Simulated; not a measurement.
System: rock-salt SrSe. Method: r²SCAN+rVV10 (plane waves, PAW).

Run with plane-wave cutoff 560 eV, 10×10×10 k mesh, Fermi–Dirac smearing 0.01 eV, scalar-relativistic PAW data made under PBE.

The volume scan:

```csv
V (Å³/atom),E − E_lowest (meV/atom)
28.571,17.78
29.179,7.62
29.787,1.84
30.395,0.00
31.003,1.71
31.611,6.62
32.218,14.40
```

Question: Estimate the bulk modulus and its pressure derivative from these points.

Answer: V0 = 30.395 Å³/atom, B0 = 46.7 GPa, B′ = 4.3 (fit to the energies at full precision).

Measured, for comparison: equilibrium volume per atom 30.28 Å³/atom (room temperature, not corrected to a static lattice; as tabulated in Lucero et al. (2012), arXiv:1111.4515). Computed (rounded) less measured: equilibrium volume per atom +0.4 %.

Computed values are for the static lattice.
